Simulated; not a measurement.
BaS (rock salt, Fm-3m), LDA in a plane-wave PAW code, all energies at zero smearing, with the estimated change up to a 700 eV cutoff added, with one set of potentials and settings (totals compare only within such a set). Cell of 2 atoms (1 Ba, 1 S): -6653.460 eV.

| element | reference phase | E (eV/atom) |
|---|---|---|
| Ba | Im-3m, 1 atoms in the cell | -5779.5825 |
| S | Fddd, 32 atoms in the cell | -869.4931 |

Formation energy per atom, worked out: (-6653.460 − 1×(-5779.5825) − 1×(-869.4931))/2 = -2.192 eV/atom (-212 kJ per mol of atoms), at 0 K, without zero-point energy or fitted corrections.

Measured, for comparison: ΔH_f (eV/atom) -2.38 [room temperature; 298 K; as given in Yubo Zhang, Daniil A. Kitchaev, Julia Yang et al., npj Computational Materials (2018), doi:10.1038/s41524-018-0065-z] against -2.19. The calculation is for a static lattice.

The cell was relaxed with LDA under the symmetry of its start; phonons on a q-mesh show no instability. The references are the lowest solids computed at this level, not always the standard phases. Scalar-relativistic: spin–orbit coupling is off unless named, which matters more the heavier the elements.

Potentials: the later of the program's two PAW sets.
